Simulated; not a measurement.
**CS2: geometry and vibrations**

What shape does CS2 take? The plan is to relax it, then compute its harmonic vibrations to see whether it is a minimum and to get the zero-point energy and entropy.

Computed with an electronic-structure code, Gaussian basis. Level: RKS PBE0-D4/def2-TZVP.

Levels to be run: relaxation at PBE0-D4/def2-TZVP; harmonic vibrations at the same level.

1 further run of the same task is left out (set aside as unsound or not needed).

## Step 1: The system as given

SMILES `S=C=S`, 3 atoms, charge 0, spin multiplicity 1.

Atoms are counted from 1 here; the program's logs count them from 0.

Bond lengths: S1–C2 1.550 Å, C2–S3 1.550 Å. Angles: S1–C2–S3 180.0°.

As a file:

```mol
CS2
  3D, bonds by distance, orders not assigned

  3  2  0  0  0  0  0  0  0  0999 V2000
    1.3585   -0.1562    0.7299 S   0  0
    0.0000    0.0000    0.0000 C   0  0
   -1.3585    0.1562   -0.7299 S   0  0
  1  2  8  0
  2  3  8  0
M  END
```

The start is a GFN2-xTB geometry.

## Step 2: Optimising with PBE0-D4/def2-TZVP

The input, in.yaml:

```yaml
crystal:
  periodic: [false, false, false]
  atoms:
    - {symbol: S, position_ang: [1.358510, -0.156170, 0.729940]}
    - {symbol: C, position_ang: [0.000000, 0.000000, 0.000000]}
    - {symbol: S, position_ang: [-1.358510, 0.156160, -0.729940]}
basis:
  gaussian: {orbitals: def2-TZVP}
hamiltonian: {xc: pbe0, dispersion: d4}
relax: {f_tol: 0.005, max_steps: 150}
```

The runs that follow: Vibrations by finite differences.

Q: Predict the results of all the runs planned. Wanted: point group; shift from the start; total energy; dispersion term; dipole moment; lowest, highest wavenumber; zero-point energy.

As calculated:

| quantity | value |
| --- | --- |
| point group | D∞h |
| steps | 3 |
| shift from the start (rms) | 0.001 Å |
| total energy | -22699.9648 eV |
| dispersion term | -65 meV |
| dipole moment | 0.00 D |
| lowest, highest wavenumber | 413, 1598 cm⁻¹ |
| zero-point energy | 4.5 kcal/mol |
| entropy at 298.15 K | 237.2 J/(mol K) |

The atoms moved 0.001 Å (rms) from the start; the bond that changed most is S1–C2, from 1.550 to 1.548 Å. No mode is imaginary: a true minimum at this level. The stiffest mode, 1598 cm⁻¹, is a C–S stretch. Harmonic hybrid wavenumbers usually lie a few per cent above measured fundamentals.

**Sources of the measured values.**

Electron diffraction from laser-aligned molecules in a helium-seeded jet, at a rotational temperature near 30 K, gives a C–S distance of $1.53 \pm 0.03$ Å and an S–S distance of $3.11 \pm 0.03$ Å, consistent with the electronic ground state [1]. Twice the first equals the second within the errors, as a linear molecule requires.

Infrared spectroscopy places the antisymmetric stretch of $^{13}\mathrm{CS_2}$, formed in an irradiated ice of $^{13}\mathrm{C}^{18}\mathrm{O}$ and $\mathrm{CS_2}$ at 7 K, at $1468\ \mathrm{cm^{-1}}$ [2]. The heavier carbon alone lowers this mode by roughly $50\ \mathrm{cm^{-1}}$.

Ultraviolet absorption of jet-cooled vapour, quoted from earlier work, gives $392\ \mathrm{cm^{-1}}$ for the symmetric stretch and $426\ \mathrm{cm^{-1}}$ for the bend of the bent excited state $^1B_2(^1\Sigma_u^+)$ [3]. Quantum beats in time-resolved photoelectron imaging give level spacings of $386 \pm 17$ and $424 \pm 17\ \mathrm{cm^{-1}}$ for the same modes [3], in agreement with absorption. An earlier two-photon study put the antisymmetric stretch of this state at $1567\ \mathrm{cm^{-1}}$ [3]. This value needs caution: the same band was not observed in one-photon absorption, and it exceeds the ground-state value although excitation weakens the bonds.

Hard X-ray photoelectron spectroscopy of the gas reaches states with two 1s holes on one atom and an electron promoted to an empty orbital. Relative to the neutral ground state, a peak at about $639.0 \pm 0.7$ eV is essentially C $1s^{-2}(7\sigma_g^*)$, and one at about $5148.0 \pm 0.7$ eV is assigned to S $1s^{-2}(5\pi^*)$, though it may comprise two states [4]. For the sulphur state, relativity raises the energy by far more than the quoted uncertainty.

Sources

[1] "Imaging of Alignment, Deformation and Dissociation of CS2 Molecules using Ultrafast Electron Diffraction" (2014, arXiv:1410.6429)
[2] "Ice origins of OCS and chemistry of CS2-bearing ice mantles" (2024, arXiv:2410.07736)
[3] "Excited-State Dynamics of CS2 Studied by Photoelectron Imaging with a Time Resolution of 22 fs" (2011, doi:10.1002/asia.201100458)
[4] "Cationic double K-hole pre-edge states of CS2 and SF6" (2017, doi:10.1038/s41598-017-13607-6)

CRC Handbook of Chemistry and Physics reports, for the gas of CS2 at 298.15 K: entropy 237.8 J/mol/K.

Cost: 3 timed runs behind this (inputs of 3 atoms) took 1.6 to 19 s of wall time each, on 2 threads (processor not recorded). Among them: PBE0-D4/def2-TZVP relaxation, 7 s; PBE0-D4/def2-TZVP vibrational analysis, 19 s. Each time covers all that its run computed. The program was a development build.
